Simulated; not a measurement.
# AlPH₃ (quartet): one geometry, many settings

Aim: run AlPH₃ (quartet) at one geometry under a spread of methods and options, and see what each costs and gives.

Method: the settings change from run to run; program: unnamed code, Gaussian basis.

21 further runs of the same task are left out: 7 that didn't finish, 14 set aside as unsound or not needed.

**1. The geometry**

The geometry is a PBE0/def2-TZVP stationary point (not a proven minimum) of the parent state, kept for this charge and spin.

5 atoms, charge 0, spin multiplicity 4.

Atoms are counted from 1 here; the program's logs count them from 0.

Bond lengths: Al1–P2 2.345 Å, Al1–H3 1.606 Å, P2–H4 1.424 Å, P2–H5 1.419 Å. Angles: P2–Al1–H3 115.6°, Al1–P2–H4 91.6°, Al1–P2–H5 95.5°, H4–P2–H5 94.5°.

**2. CCSD on UHF/6-31G***

The input, in.yaml:

```yaml
crystal:
  periodic: [false, false, false]
  atoms:
    - {symbol: Al, position_ang: [0.042298, -0.119616, 1.254150]}
    - {symbol: P, position_ang: [-0.090450, 0.068392, -1.079457]}
    - {symbol: H, position_ang: [-0.052697, 1.261982, 2.066825]}
    - {symbol: H, position_ang: [1.035122, 0.939745, -1.114035]}
    - {symbol: H, position_ang: [0.664801, -1.101382, -1.353659]}
basis:
  gaussian: {orbitals: "6-31G*", point_charges: [{charge: 0.50, position_ang: [5.800, -0.957, -0.566]}]}
magnetization: {spin_polarized: true, initial_magnetization: 3}
correlation: {method: ccsd, electrons: all, diis_vectors: 1}
```

Run with:

```bash
$ dft run in.yaml --threads 1 --pin off --events-out ev --progress --plain --max-ram 2393MiB
```

The log of the run (excerpt; [...] marks lines left out):

```text
Functional definition: HF
  name "HF"
  cite "Fock, Z. Phys. 61, 126 (1930) doi:10.1007/BF01340294"
  parent pbe
[...]
426 factors; integrals over basis functions are off by at most 9.8e-4 eV
[...]
mean field -15897.22241324 eV, -584.2121481622 hartree, gradient 2.7e-6 eV, S^2 3.765638; 1 other end points of the search recorded, 0 dependent functions left out
determinant -15897.22241324 eV, -584.2121481622 hartree, with singles and doubles -15902.14322370 eV, -584.3929846112 hartree
determinant -15895.12958088 eV, -584.1352379915 hartree, with singles and doubles -15900.30638489 eV, -584.3254820301 hartree
reference -15897.22241324 eV, -584.2121481622 hartree; 17, 14 occupied and 27, 30 virtual orbitals, 426 factors
second order -3.91588611 eV of doubles, -0.00000000 eV of singles
cycle   1  -4.92052422 eV  change    2.9e-4 eV  update   3.7e-3
[...]
cycle  10  -4.92506628 eV  change   -1.1e-5 eV  update   2.4e-5
Total energy: -15902.14747952 eV, -584.3931410096 hartree
```

It took 5.5 s on 1 thread of Arm Neoverse V1, shared host.

From the report: ⟨S²⟩ of the determinant 3.766 (pure quartet: 3.75); correlation -4.9251 eV; T1 0.023; largest double amplitude 0.05.

**3. CCSD(T) on UHF/cc-pVDZ**

in.yaml, as its differences from that of step 2:

```diff
@@ -9,4 +9,5 @@
 basis:
-  gaussian: {orbitals: "6-31G*", point_charges: [{charge: 0.50, position_ang: [5.800, -0.957, -0.566]}]}
+  gaussian: {orbitals: cc-pVDZ}
 magnetization: {spin_polarized: true, initial_magnetization: 3}
-correlation: {method: ccsd, electrons: all, diis_vectors: 1}
+correlation: {method: ccsd_t, electrons: outside_noble_gas}
+accuracy: high
```

Same command.

The log of the run (excerpt; [...] marks lines left out):

```text
Functional definition: HF
  name "HF"
  cite "Fock, Z. Phys. 61, 126 (1930) doi:10.1007/BF01340294"
  parent pbe
[...]
1144 factors; integrals over basis functions are off by at most 3.8e-9 eV
[...]
mean field -15898.26617887 eV, -584.2505058416 hartree, gradient 2.8e-8 eV, S^2 3.767067; 2 other end points of the search recorded, 0 dependent functions left out
determinant -15898.26617887 eV, -584.2505058416 hartree, with singles and doubles -15903.53290150 eV, -584.4440543284 hartree
determinant -15896.25077956 eV, -584.1764412832 hartree, with singles and doubles -15901.73616291 eV, -584.3780254030 hartree
determinant -15895.95198220 eV, -584.1654606824 hartree, with singles and doubles -15901.15150285 eV, -584.3565395421 hartree
10 core orbitals not correlated: weight in the atoms' cores, before any rotation towards them, 1.000 or more for the frozen orbitals, at most 0.000 for the correlated occupied ones
reference -15898.26617887 eV, -584.2505058416 hartree; 7, 4 occupied and 34, 37 virtual orbitals, 1144 factors
second order -4.17191205 eV of doubles, -0.00000000 eV of singles
cycle   1  -5.26716566 eV  change   -4.4e-4 eV  update   3.8e-3
[...]
cycle  24  -5.27199971 eV  change   4.4e-10 eV  update   1.4e-9
perturbative correction -0.15684371 eV, -0.0057639001 hartree
Total energy: -15903.69502230 eV, -584.4500121577 hartree
```

It took 7 s on 1 thread of Arm Neoverse V1, shared host.

From the report: ⟨S²⟩ of the determinant 3.767 (pure quartet: 3.75); correlation -5.4288 eV; T1 0.035; largest double amplitude 0.05.

**4. BCCD(T) on ROHF/cc-pVDZ**

in.yaml, as its differences from that of step 3:

```diff
@@ -10,4 +10,5 @@
   gaussian: {orbitals: cc-pVDZ}
-magnetization: {spin_polarized: true, initial_magnetization: 3}
-correlation: {method: ccsd_t, electrons: outside_noble_gas}
-accuracy: high
+magnetization: {spin_polarized: false, initial_magnetization: 3}
+correlation: {method: bccd_t, electrons: outside_noble_gas}
+scf: {lower_state_search: off}
+output: {forces: true}
```

Same command.

The log of the run (excerpt; [...] marks lines left out):

```text
Functional definition: HF
  name "HF"
  cite "Fock, Z. Phys. 61, 126 (1930) doi:10.1007/BF01340294"
  parent pbe
[...]
503 factors; integrals over basis functions are off by at most 1.2e-3 eV
[...]
mean field -15898.13119521 eV, -584.2455452838 hartree, gradient 1.9e-6 eV, S^2 3.750000; 0 other end points of the search recorded, 0 dependent functions left out
10 core orbitals not correlated: weight in the atoms' cores, before any rotation towards them, 1.000 or more for the frozen orbitals, at most 0.000 for the correlated occupied ones
reference -15898.13119521 eV, -584.2455452838 hartree; 7, 4 occupied and 34, 37 virtual orbitals, 503 factors
second order -4.22574515 eV of doubles, -0.07840443 eV of singles
cycle   1  -5.07222292 eV  change   -7.7e-1 eV  update   7.6e-2
[...]
cycle  19  -5.39845438 eV  change    2.3e-7 eV  update   7.8e-7
perturbative correction -0.16785365 eV, -0.0061685079 hartree
[...]
Total energy: -15903.69750325 eV, -584.4501033311 hartree
Atom 0 at     0.042298    -0.119616     1.254150 Å, force    -0.245190    -1.107971     2.505816 eV/Å
Atom 1 at    -0.090450     0.068392    -1.079457 Å, force     0.050779     0.626263    -1.191821 eV/Å
Atom 2 at    -0.052697     1.261982     2.066825 Å, force    -0.041281     0.444685    -0.282908 eV/Å
Atom 3 at     1.035122     0.939745    -1.114035 Å, force     0.123515     0.204041    -0.756969 eV/Å
Atom 4 at     0.664801    -1.101382    -1.353659 Å, force     0.112178    -0.167018    -0.274118 eV/Å
Dipole moment:     0.083691     0.067012    -0.817868 e Å
Checks for a lower state left out: starts, cluster_reference, orbital_swaps, neighbouring_geometries, increment
```

Wall time 5.5 s (1 thread of Arm Neoverse V1, shared host).

From the report: correlation -5.5663 eV; largest double amplitude 0.04.

**5. CCSDT(Q) on UHF/STO-3G**

in.yaml, as its differences from that of step 4:

```diff
@@ -9,6 +9,4 @@
 basis:
-  gaussian: {orbitals: cc-pVDZ}
-magnetization: {spin_polarized: false, initial_magnetization: 3}
-correlation: {method: bccd_t, electrons: outside_noble_gas}
-scf: {lower_state_search: off}
-output: {forces: true}
+  gaussian: {orbitals: STO-3G}
+magnetization: {spin_polarized: true, initial_magnetization: 3}
+correlation: {method: ccsdt_q, electrons: outside_noble_gas}
```

Launched as before.

The log of the run (excerpt; [...] marks lines left out):

```text
Functional definition: HF
  name "HF"
  cite "Fock, Z. Phys. 61, 126 (1930) doi:10.1007/BF01340294"
  parent pbe
[...]
355 factors; integrals over basis functions are off by at most 2.7e-8 eV
[...]
mean field -15711.74391955 eV, -577.3959392410 hartree, gradient 1.3e-6 eV, S^2 3.761557; 1 other end points of the search recorded, 0 dependent functions left out
determinant -15711.74391955 eV, -577.3959392410 hartree, with singles and doubles -15713.74160502 eV, -577.4693528279 hartree
determinant -15708.98706631 eV, -577.2946267531 hartree, with singles and doubles -15711.10209908 eV, -577.3723527738 hartree
10 core orbitals not correlated: weight in the atoms' cores, before any rotation towards them, 1.000 or more for the frozen orbitals, at most 0.000 for the correlated occupied ones
reference -15711.74391955 eV, -577.3959392410 hartree; 7, 4 occupied and 4, 7 virtual orbitals, 355 factors
second order -1.25226035 eV of doubles, -0.00000000 eV of singles
cycle   1  -1.67888262 eV  change   -4.3e-1 eV  update   6.5e-2
[...]
cycle  18  -2.02171877 eV  change   -6.3e-7 eV  update   5.5e-7
perturbative correction -0.00017470 eV, -0.0000064202 hartree
Total energy: -15713.76581302 eV, -577.4702424556 hartree
```

Wall time 0.72 s (1 thread of Arm Neoverse V1, shared host).

From the report: ⟨S²⟩ of the determinant 3.762 (pure quartet: 3.75); correlation -2.0219 eV; T1 0.023; largest double amplitude 0.09.

**6. CCSD(T) on ROHF/cc-pVDZ**

in.yaml, as its differences from that of step 5:

```diff
@@ -9,4 +9,5 @@
 basis:
-  gaussian: {orbitals: STO-3G}
-magnetization: {spin_polarized: true, initial_magnetization: 3}
-correlation: {method: ccsdt_q, electrons: outside_noble_gas}
+  gaussian: {orbitals: cc-pVDZ}
+magnetization: {spin_polarized: false, initial_magnetization: 3}
+correlation: {method: ccsd_t, electrons: outside_noble_gas}
+scf: {lower_state_search: off}
```

Launched as before.

The log of the run (excerpt; [...] marks lines left out):

```text
Functional definition: HF
  name "HF"
  cite "Fock, Z. Phys. 61, 126 (1930) doi:10.1007/BF01340294"
  parent pbe
[...]
503 factors; integrals over basis functions are off by at most 1.2e-3 eV
[...]
mean field -15898.13119521 eV, -584.2455452838 hartree, gradient 1.9e-6 eV, S^2 3.750000; 0 other end points of the search recorded, 0 dependent functions left out
10 core orbitals not correlated: weight in the atoms' cores, before any rotation towards them, 1.000 or more for the frozen orbitals, at most 0.000 for the correlated occupied ones
reference -15898.13119521 eV, -584.2455452838 hartree; 7, 4 occupied and 34, 37 virtual orbitals, 503 factors
second order -4.22574515 eV of doubles, -0.07840443 eV of singles
cycle   1  -5.04703298 eV  change   -7.4e-1 eV  update   7.6e-2
[...]
cycle  15  -5.40250961 eV  change   -9.8e-7 eV  update   4.0e-6
perturbative correction -0.16097870 eV, -0.0059158581 hartree
Total energy: -15903.69468352 eV, -584.4499997080 hartree
Checks for a lower state left out: stability, starts, cluster_reference, orbital_swaps, neighbouring_geometries, increment
```

Wall time 1.3 s (1 thread of Arm Neoverse V1, shared host).

From the report: correlation -5.5635 eV; T1 0.044; largest double amplitude 0.05.

**7. BCCD(T)/STO-3G**

in.yaml, as its differences from that of step 6:

```diff
@@ -9,5 +9,7 @@
 basis:
-  gaussian: {orbitals: cc-pVDZ}
-magnetization: {spin_polarized: false, initial_magnetization: 3}
-correlation: {method: ccsd_t, electrons: outside_noble_gas}
+  gaussian: {orbitals: STO-3G}
+magnetization: {spin_polarized: true, initial_magnetization: 3}
+hamiltonian: {xc: {name: B3LYP}}
+correlation: {method: bccd_t, electrons: all}
 scf: {lower_state_search: off}
+output: {forces: true}
```

Launched as before.

The log of the run (excerpt; [...] marks lines left out):

```text
Functional definition: B3LYP
  name "B3LYP"
  cite "Stephens, Devlin, Chabalowski & Frisch, J. Phys. Chem. 98, 11623 (1994) doi:10.1021/j100096a001"
  cite "Becke, Phys. Rev. A 38, 3098 (1988) doi:10.1103/PhysRevA.38.3098"
  cite "Lee, Yang & Parr, Phys. Rev. B 37, 785 (1988) doi:10.1103/PhysRevB.37.785"
  cite "Vosko, Wilk & Nusair, Can. J. Phys. 58, 1200 (1980) doi:10.1139/p80-159"
[...]
226 factors; integrals over basis functions are off by at most 4.5e-5 eV
[...]
mean field -15741.64206539 eV, -578.4946758349 hartree, gradient 1.9e-6 eV, S^2 3.753930; 0 other end points of the search recorded, 0 dependent functions left out
reference -15711.25155866 eV, -577.3778453118 hartree; 17, 14 occupied and 4, 7 virtual orbitals, 226 factors
second order -1.68006982 eV of doubles, -0.30473116 eV of singles
cycle   1  -2.38778659 eV  change   -4.4e-1 eV  update   6.5e-2
[...]
cycle  15  -2.67902609 eV  change   -1.9e-6 eV  update   9.0e-7
perturbative correction -0.02291845 eV, -0.0008422376 hartree
WARN: these amplitudes may be one of several solutions (largest doubles amplitude 0.08, level shift 0.42 eV)
[...]
Total energy: -15713.95350320 eV, -577.4771399423 hartree
Atom 0 at     0.042298    -0.119616     1.254150 Å, force    -0.235556    -0.607515     2.890433 eV/Å
Atom 1 at    -0.090450     0.068392    -1.079457 Å, force     0.066029     0.851293    -0.880869 eV/Å
Atom 2 at    -0.052697     1.261982     2.066825 Å, force    -0.015254    -0.275794    -1.085480 eV/Å
Atom 3 at     1.035122     0.939745    -1.114035 Å, force     0.042751    -0.097042    -0.763981 eV/Å
Atom 4 at     0.664801    -1.101382    -1.353659 Å, force     0.142030     0.129057    -0.160103 eV/Å
Dipole moment:     0.073618    -0.194458    -0.619019 e Å
Checks for a lower state left out: starts, cluster_reference, orbital_swaps, neighbouring_geometries, increment
```

Run time: 3 s. Hardware: 1 thread of Arm Neoverse V1, shared host.

From the report: ⟨S²⟩ of the determinant 3.754 (pure quartet: 3.75); correlation -2.7019 eV; largest double amplitude 0.08. The report flags that the cluster equations may have other roots.

**8. CASSCF(9,6)/cc-pVDZ**

in.yaml, as its differences from that of step 7:

```diff
@@ -9,7 +9,4 @@
 basis:
-  gaussian: {orbitals: STO-3G}
-magnetization: {spin_polarized: true, initial_magnetization: 3}
-hamiltonian: {xc: {name: B3LYP}}
-correlation: {method: bccd_t, electrons: all}
-scf: {lower_state_search: off}
-output: {forces: true}
+  gaussian: {orbitals: cc-pVDZ}
+magnetization: {spin_polarized: false, initial_magnetization: 3}
+correlation: {active_space: {window: {electrons: 9, orbitals: 6}}}
```

Launched as before.

The log of the run:

```text
Functional definition: HF
  name "HF"
  cite "Fock, Z. Phys. 61, 126 (1930) doi:10.1007/BF01340294"
  parent pbe
  exchange = exact_x
  correlation = 0
503 factors; integrals over basis functions are off by at most 1.2e-3 eV
mean field evaluation 1: about -15896.6747 eV, gradient 1.1e1 eV
mean field evaluation 2: about -15896.7055 eV, gradient 1.1e1 eV
mean field evaluation 4: about -15898.0051 eV, gradient 2.2e0 eV
mean field evaluation 8: about -15898.1245 eV, gradient 4.2e-1 eV
mean field evaluation 16: about -15898.1312 eV, gradient 1.9e-6 eV
mean field evaluation 32: about -15896.3262 eV, gradient 1.2e1 eV
mean field -15898.13119521 eV, -584.2455452838 hartree, gradient 1.9e-6 eV, S^2 3.750000; 3 other end points of the search recorded, 0 dependent functions left out
reference -15898.13119521 eV, -584.2455452838 hartree; 17, 14 occupied and 34, 37 virtual orbitals, 503 factors
state -15898.13476374 eV, -584.2456764246 hartree
Total energy: -15898.13476374 eV, -584.2456764246 hartree
```

Run time: 3.7 s. Hardware: 1 thread of Arm Neoverse V1, shared host.

From the report: 20 determinants; active occupations 2.00, 2.00, 2.00, 1.00, 1.00, 1.00.

**9. NEVPT2(5,4)/STO-3G**

in.yaml, as its differences from that of step 8:

```diff
@@ -9,4 +9,6 @@
 basis:
-  gaussian: {orbitals: cc-pVDZ}
+  gaussian: {orbitals: STO-3G}
 magnetization: {spin_polarized: false, initial_magnetization: 3}
-correlation: {active_space: {window: {electrons: 9, orbitals: 6}}}
+correlation: {method: sc_nevpt2, electrons: outside_noble_gas, active_space: {window: {electrons: 5, orbitals: 4}, states: [{multiplicity: 4, weights: [1, 1, 1]}], root: 2}}
+scf: {lower_state_search: light}
+output: {forces: true}
```

Same command.

The log of the run (excerpt; [...] marks lines left out):

```text
Functional definition: HF
  name "HF"
  cite "Fock, Z. Phys. 61, 126 (1930) doi:10.1007/BF01340294"
  parent pbe
[...]
355 factors; integrals over basis functions are off by at most 2.7e-8 eV
[...]
mean field -15711.67920194 eV, -577.3935609126 hartree, gradient 9.1e-6 eV, S^2 3.750000; 0 other end points of the search recorded, 0 dependent functions left out
reference -15711.67920194 eV, -577.3935609126 hartree; 17, 14 occupied and 4, 7 virtual orbitals, 355 factors
state -15711.25102740 eV, -577.3778257886 hartree
state -15708.22582974 eV, -577.2666518249 hartree
state -15702.29161252 eV, -577.0485733646 hartree
state -15711.25102740 eV, -577.3778257886 hartree; corrected -15712.91195329 eV, -577.4388636893 hartree
state -15708.22582974 eV, -577.2666518249 hartree; corrected -15710.14144438 eV, -577.3370493645 hartree
state -15702.29161252 eV, -577.0485733646 hartree; corrected -15704.23626807 eV, -577.1200381378 hartree
[...]
Total energy: -15704.23626807 eV, -577.1200381378 hartree
Atom 0 at     0.042298    -0.119616     1.254150 Å, force     0.276874    -7.300560     2.205487 eV/Å
Atom 1 at    -0.090450     0.068392    -1.079457 Å, force     1.367884     1.505984    -2.101311 eV/Å
Atom 2 at    -0.052697     1.261982     2.066825 Å, force    -0.623206     5.533013     1.281641 eV/Å
Atom 3 at     1.035122     0.939745    -1.114035 Å, force    -0.498413    -0.149994    -1.211134 eV/Å
Atom 4 at     0.664801    -1.101382    -1.353659 Å, force    -0.523139     0.411557    -0.174684 eV/Å
Dipole moment:    -0.044431     0.500984    -0.638113 e Å
```

It took 0.45 s on 1 thread of Arm Neoverse V1, shared host.

From the report: 4 determinants; active occupations (of the averaged states) 1.33, 1.33, 1.33, 1.00.

**10. BCCD(T)/cc-pVDZ**

The input, in.yaml:

```yaml
crystal:
  periodic: [false, false, false]
  atoms:
    - {symbol: Al, position_ang: [0.042298, -0.119616, 1.254150]}
    - {symbol: P, position_ang: [-0.090450, 0.068392, -1.079457]}
    - {symbol: H, position_ang: [-0.052697, 1.261982, 2.066825]}
    - {symbol: H, position_ang: [1.035122, 0.939745, -1.114035]}
    - {symbol: H, position_ang: [0.664801, -1.101382, -1.353659]}
basis:
  gaussian: {orbitals: cc-pVDZ}
magnetization: {spin_polarized: true, initial_magnetization: 3}
hamiltonian: {xc: {name: PBE}}
correlation: {method: bccd_t, electrons: outside_noble_gas, diis_vectors: 12}
accuracy: high
scf: {lower_state_search: full}
```

Launched as before.

The log of the run (excerpt; [...] marks lines left out):

```text
Functional definition: PBE
  name "PBE"
  cite "Perdew, Burke & Ernzerhof, Phys. Rev. Lett. 77, 3865 (1996) doi:10.1103/PhysRevLett.77.3865"
  parent pbe
[...]
1144 factors; integrals over basis functions are off by at most 3.8e-9 eV
[...]
mean field -15921.37558174 eV, -585.0997607332 hartree, gradient 3.5e-8 eV, S^2 3.754008; 8 other end points of the search recorded, 0 dependent functions left out
10 core orbitals not correlated: weight in the atoms' cores, before any rotation towards them, 1.000 or more for the frozen orbitals, at most 0.000 for the correlated occupied ones
reference -15897.45596618 eV, -584.2207310745 hartree; 7, 4 occupied and 34, 37 virtual orbitals, 1144 factors
second order -4.75251711 eV of doubles, -0.35608779 eV of singles
cycle   1  -5.66265432 eV  change   -5.6e-1 eV  update   7.8e-2
[...]
cycle  28  -5.93386779 eV  change  -6.6e-11 eV  update  9.0e-10
perturbative correction -0.16817003 eV, -0.0061801347 hartree
Total energy: -15903.55800400 eV, -584.4449768282 hartree
```

It took 19 s on 1 thread of Arm Neoverse V1, shared host; peak memory 0.28 GiB.

From the report: ⟨S²⟩ of the determinant 3.754 (pure quartet: 3.75); correlation -6.1020 eV; largest double amplitude 0.04.

**11. The runs in one table**

Where basis and cores are those of an earlier UCCSDT(Q)/cc-pVDZ run (-15903.7467 eV), and the state is the same kind, the miss against it is given. † marks a result that the program doubts.

```
                                            level         correlated  functions  energy (eV)  from UCCSDT(Q) (meV)    time
       CCSD on UHF/6-31G* (beside a point charge)                all         44  -15902.1475                         5.5 s
                           CCSD(T) on UHF/cc-pVDZ  outside noble gas         51  -15903.6950                  51.7     7 s
                          BCCD(T) on ROHF/cc-pVDZ  outside noble gas         51  -15903.6975                  49.2   5.5 s
                           CCSDT(Q) on UHF/STO-3G  outside noble gas         21  -15713.7658                        0.72 s
                          CCSD(T) on ROHF/cc-pVDZ  outside noble gas         51  -15903.6947                  52.0   1.3 s
             BCCD(T)/STO-3G (on B3LYP orbitals) †                all         21  -15713.9535                           3 s
                              CASSCF(9,6)/cc-pVDZ                            51  -15898.1348                5612.0   3.7 s
NEVPT2(5,4)/STO-3G (excited root 2 of an average)  outside noble gas         21  -15704.2363                        0.45 s
                BCCD(T)/cc-pVDZ (on PBE orbitals)  outside noble gas         51  -15903.5580                 188.7    19 s
```

**12. Summary of results**

```
quantity                                                      value
    runs                                                          9
quickest  NEVPT2(5,4)/STO-3G (excited root 2 of an average), 0.45 s
 slowest                    BCCD(T)/cc-pVDZ (on PBE orbitals), 19 s
```

**Reading.** Total energies in different bases, with other cores or another treatment of relativity can't be set against each other. BCCD(T)/cc-pVDZ (on PBE orbitals) took 41 times as long as NEVPT2(5,4)/STO-3G (excited root 2 of an average); the jobs differ in more than the method. Among the correlated runs with a miss given, it spans +49 to +189 meV. Hartree-Fock, CASSCF and CASCI lack dynamic correlation by design. Cores frozen from Kohn-Sham orbitals shift the total energy.
